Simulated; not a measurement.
In DFT-PBEsol with PAW potentials, KBr in the rock salt structure (Fm-3m) relaxes to a = 6.550 Å. K has 6 nearest neighbours from 3.28 Å (octahedral); Br has 6 nearest neighbours from 3.28 Å (octahedral). Against the elements it lies at -168 kJ/mol-atom, with no fitted shifts.

It is gapped at this level: 4.34 eV (direct). The valence maximum lies at Γ and the conduction minimum at Γ. HSE06 on the same cell gives 5.67 eV. Gap from PBEsol with spin–orbit coupling: 4.17 eV. Electrons at the band edge weigh 0.37 mₑ (isotropic).

The bulk modulus is 154 kbar. The relaxed-ion elastic constants in GPa are C11 = 36.6, C12 = 4.8, C44 = 5.0. The elastic constants imply a Debye temperature near 172 K. Perturbation theory gives ε∞ = 2.62. Born charges are K +1.12, Br -1.12 e.

Measured, for comparison: gap (eV) 7.40 [temperature not stated; as given in arXiv:cond-mat/9809176] against 4.34 (4.17 with spin–orbit coupling); HSE06 5.67; a (Å) 6.541 [0 K or low temperature; as given in Klaus Doll, Hermann Stoll, Physical review. B, Condensed matter (1998), arXiv:cond-mat/9801031] against 6.550; B₀ (GPa) 17.9 [0 K or low temperature; 0 K; as given in Klaus Doll, Hermann Stoll, Physical review. B, Condensed matter (1998), arXiv:cond-mat/9801031] against 15.4. The calculation is for a static lattice.

The cell was relaxed with PBEsol under the symmetry of its start. The references are the lowest solids computed at this level, not always the standard phases. Scalar-relativistic: spin–orbit coupling is off unless named, which matters more the heavier the elements.

Potentials: the later of the program's two PAW sets.
